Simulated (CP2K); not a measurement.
**r2SCAN/TZV2P-MOLOPT-SCAN-GTH (core potential) run of N2 (nitrogen)**

Aim: the vertical ionisation energy of N2 (nitrogen) at r2SCAN/TZV2P-MOLOPT-SCAN-GTH (core potential), from 2 runs. 

The calculation is run with CP2K 2026.2.

1 further run of the same task is left out (set aside as unsound or not needed).

**Measured values to compare with.**

From NIST CCCBDB, for the gas: vertical ionisation energy 15.58 eV.

The results are compared with them further down.

## Step 1: The structure to begin with

The species is N2 (2 atoms), meant as a singlet with charge 0. SMILES: `N#N`. The coordinates come from a PBE0-D4/def2-TZVP relaxation.

Bond lengths: N1–N2 1.090 Å.

## Step 2: The energy at r2SCAN/TZV2P-MOLOPT-SCAN-GTH (core potential)

The input, run.inp:

```
&GLOBAL
 PROJECT run
 RUN_TYPE ENERGY
 PRINT_LEVEL MEDIUM
&END GLOBAL
&FORCE_EVAL
 METHOD QS
 &DFT
  BASIS_SET_FILE_NAME BASIS_MOLOPT_UZH
  POTENTIAL_FILE_NAME POTENTIAL_UZH
  CHARGE 0
  MULTIPLICITY 1
  # Quickstep
  &QS
   METHOD GPW
   EPS_DEFAULT 1.0E-10
  &END QS
  # real-space grids
  &MGRID
   CUTOFF 550
   REL_CUTOFF 50
   NGRIDS 4
  &END MGRID
  &POISSON
   PERIODIC NONE
   POISSON_SOLVER MULTIPOLE
  &END POISSON
  &SCF
   SCF_GUESS ATOMIC
   EPS_SCF 1.0E-06
   MAX_SCF 50
   &OT ON
    MINIMIZER DIIS
    PRECONDITIONER FULL_ALL
   &END OT
   &OUTER_SCF
    EPS_SCF 1.0E-06
    MAX_SCF 8
   &END OUTER_SCF
  &END SCF
  &XC
   &XC_FUNCTIONAL
    &MGGA_X_R2SCAN
    &END MGGA_X_R2SCAN
    &MGGA_C_R2SCAN
    &END MGGA_C_R2SCAN
   &END XC_FUNCTIONAL
  &END XC
  # extra output
  &PRINT
   &MOMENTS
    PERIODIC F
    REFERENCE COM
    MAX_MOMENT 1
   &END MOMENTS
   &MO_CUBES
    NLUMO 5
    NHOMO -1
    WRITE_CUBE F
   &END MO_CUBES
   &HIRSHFELD OFF
   &END HIRSHFELD
  &END PRINT
 &END DFT
 &SUBSYS
  &CELL
   ABC [angstrom] 7.9 7.3 7.5
   PERIODIC NONE
  &END CELL
  &COORD
   SCALED T
   N    0.55892405   0.47941096   0.53197333
   N    0.44107595   0.52058904   0.46802667
  &END COORD
  &KIND N
   BASIS_SET TZV2P-MOLOPT-SCAN-GTH-q5
   POTENTIAL GTH-SCAN-q5
  &END KIND
 &END SUBSYS
&END FORCE_EVAL
```

On the command line:

```bash
$ OMP_NUM_THREADS=1 cp2k.psmp -i run.inp > run.out 2>&1
```

What it wrote:

```text
CP2K| version string:                                       CP2K version 2026.2
[...]
 GLOBAL| Method name                                                        CP2K
[...]
 GLOBAL| Run type                                                         ENERGY
[...]
 DFT| Spin restricted Kohn-Sham (RKS) calculation                            RKS
 DFT| Multiplicity                                                             1
[...]
 DFT| Charge                                                                   0
[...]
 FUNCTIONAL| MGGA_X_R2SCAN:
[...]
 FUNCTIONAL| MGGA_C_R2SCAN:
[...]
 QS| Method:                                                                 GPW
[...]
 QS| Density cutoff [a.u.]:                                                275.0
[...]
 QS| Relative density cutoff [a.u.]:                                        25.0
[...]
                             - Atoms:                                          2
[...]
                             - Spherical basis functions:                     58
[...]
 Number of electrons:                                                         10
[...]
     1 OT DIIS     0.15E+00    0.9     0.19120145       -18.8371251193 -1.88E+01
[...]
    15 OT DIIS     0.15E+00    1.0     0.00000095       -19.8807013073 -1.03E-10
  *** SCF run converged in    15 steps ***
[...]
  Overlap energy of the core charge distribution:               0.00000385863771
  Self energy of the core charge distribution:                -49.53026096032225
  Core Hamiltonian energy:                                     14.21004149843225
  Hartree energy:                                              20.33313117704623
  Exchange-correlation energy:                                 -4.89361688110229
  Total energy:                                               -19.88070130730834
[...]
                     Mulliken Population Analysis
 #  Atom  Element  Kind  Atomic population                           Net charge
       1     N        1          5.000002                             -0.000002
       2     N        1          4.999998                              0.000002
 # Total charge                             10.000000                  0.000000
[...]
  Dipole moment [Debye]
    X= -0.2056348E-05 Y= -0.7150735E-06 Z= -0.1468479E-05  Total=      0.0000026
[...]
 WARNING : did not converge in ot_eigensolver
 number of iterations          299  exceeded maximum
 current gradient / target gradient   1.6436089380514722E-003  /    1.0000000000000001E-005
[...]
 HOMO - LUMO gap [eV] :    9.219232
 ENERGY| Total FORCE_EVAL ( QS ) energy [hartree]            -19.880701307308343
[...]
```

Run time: 17 s. Hardware: 1 thread of Intel Xeon 6975P-C (Granite Rapids), shared host; peak memory 0.7 GiB.

## Step 3: The doublet cation, same level

The input, run.inp:

```
&GLOBAL
   PROJECT_NAME run
   RUN_TYPE ENERGY
   PRINT_LEVEL MEDIUM
&END GLOBAL
&FORCE_EVAL
   METHOD QUICKSTEP
   &DFT
      BASIS_SET_FILE_NAME BASIS_MOLOPT_UZH
      POTENTIAL_FILE_NAME POTENTIAL_UZH
      CHARGE 1
      MULTIPLICITY 2
      SPIN_POLARIZED T
      &QS
         METHOD GPW
         EPS_DEFAULT 1.0E-10
      &END QS
      &MGRID
         CUTOFF 550
         REL_CUTOFF 50
         NGRIDS 4
      &END MGRID
      &POISSON
         PERIODIC NONE
         POISSON_SOLVER MULTIPOLE
      &END POISSON
      &SCF
         SCF_GUESS ATOMIC
         EPS_SCF 1.0E-06
         MAX_SCF 40
         &OT
            MINIMIZER DIIS
            PRECONDITIONER FULL_ALL
         &END OT
         &OUTER_SCF
            EPS_SCF 1.0E-06
            MAX_SCF 8
         &END OUTER_SCF
      &END SCF
      &XC
         &XC_FUNCTIONAL
            &MGGA_X_R2SCAN
            &END MGGA_X_R2SCAN
            &MGGA_C_R2SCAN
            &END MGGA_C_R2SCAN
         &END XC_FUNCTIONAL
      &END XC
      &PRINT
         &MOMENTS
            PERIODIC F
            REFERENCE COM
            MAX_MOMENT 1
         &END MOMENTS
         &MO_CUBES
            NLUMO 5
            NHOMO -1
            WRITE_CUBE F
         &END MO_CUBES
         &HIRSHFELD OFF
         &END HIRSHFELD
      &END PRINT
   &END DFT
   &SUBSYS
      &CELL
         ABC 7.9 7.3 7.5
         PERIODIC NONE
      &END CELL
      &COORD
         SCALED T
         N    0.55892405   0.47941096   0.53197333
         N    0.44107595   0.52058904   0.46802667
      &END COORD
      &KIND N
         BASIS_SET TZV2P-MOLOPT-SCAN-GTH-q5
         POTENTIAL GTH-SCAN-q5
      &END KIND
   &END SUBSYS
&END FORCE_EVAL
```

On the command line:

```bash
$ OMP_NUM_THREADS=1 cp2k.psmp -i run.inp -o run.out
```

What it wrote (excerpt; [...] marks lines left out):

```text
CP2K| version string:                                       CP2K version 2026.2
[...]
 GLOBAL| Method name                                                        CP2K
[...]
 GLOBAL| Run type                                                         ENERGY
[...]
 DFT| Spin unrestricted (spin-polarized) Kohn-Sham calculation               UKS
 DFT| Multiplicity                                                             2
[...]
 DFT| Charge                                                                   1
[...]
 FUNCTIONAL| MGGA_X_R2SCAN:
[...]
 FUNCTIONAL| MGGA_C_R2SCAN:
[...]
 QS| Method:                                                                 GPW
[...]
 QS| Density cutoff [a.u.]:                                                275.0
[...]
 QS| Relative density cutoff [a.u.]:                                        25.0
[...]
                             - Atoms:                                          2
[...]
                             - Spherical basis functions:                     58
[...]
 Number of electrons:                                                          5
[...]
     1 OT DIIS     0.15E+00    1.7     0.10543053       -18.1314300762 -1.81E+01
[...]
    38 OT DIIS     0.15E+00    1.7     0.00000074       -19.3104480856 -3.96E-10
  *** SCF run converged in    38 steps ***
[...]
  Overlap energy of the core charge distribution:               0.00000385863771
  Self energy of the core charge distribution:                -49.53026096032225
  Core Hamiltonian energy:                                     13.65024916819460
  Hartree energy:                                              21.06244978196217
  Exchange-correlation energy:                                 -4.49288993402898
  Total energy:                                               -19.31044808555675
[...]
                     Mulliken Population Analysis
 #  Atom  Element  Kind  Atomic population (alpha,beta) Net charge  Spin moment
       1     N        1         2.500009     1.999994     0.499997     0.500016
       2     N        1         2.499991     2.000006     0.500003     0.499984
 # Total charge and spin        5.000000     4.000000     1.000000     1.000000
[...]
  Dipole moment [Debye]
    X= -0.2238306E-04 Y= -0.9957915E-04 Z=  0.1054749E-04  Total=      0.0001026
[...]
 HOMO - LUMO gap [eV] :    2.892196
 ENERGY| Total FORCE_EVAL ( QS ) energy [hartree]            -19.310448085556750
[...]
```

Wall time 74 s (1 thread of Intel Xeon 6975P-C (Granite Rapids), shared host); peak memory 0.9 GiB.

## Step 4: Results

Level: r2SCAN/TZV2P-MOLOPT-SCAN-GTH (core potential).

| quantity | value |
| --- | --- |
| singlet N2: total energy | -19.88070 Eh |
| singlet N2: dipole moment | 0.00 D |
| singlet N2: HOMO energy | -10.74 eV |
| singlet N2: LUMO energy | -1.52 eV |
| singlet N2: HOMO–LUMO gap | 9.22 eV |
| doublet cation: total energy | -19.31045 Eh |
| doublet cation: HOMO energy (highest over α and β) | -23.02 eV |
| doublet cation: LUMO energy (lowest over α and β) | -20.13 eV |
| doublet cation: ⟨S²⟩ | 0.756 |
| vertical ionisation energy (to the doublet cation) | 15.517 eV |

What this shows: Removing an electron at fixed nuclei costs 15.52 eV (1497 kJ/mol). The negative HOMO energy of the first species, 10.74 eV, lies 4.77 eV below that difference. The measured vertical value is 15.58 eV (NIST CCCBDB): this level is 0.06 eV (0.4 %) too low.
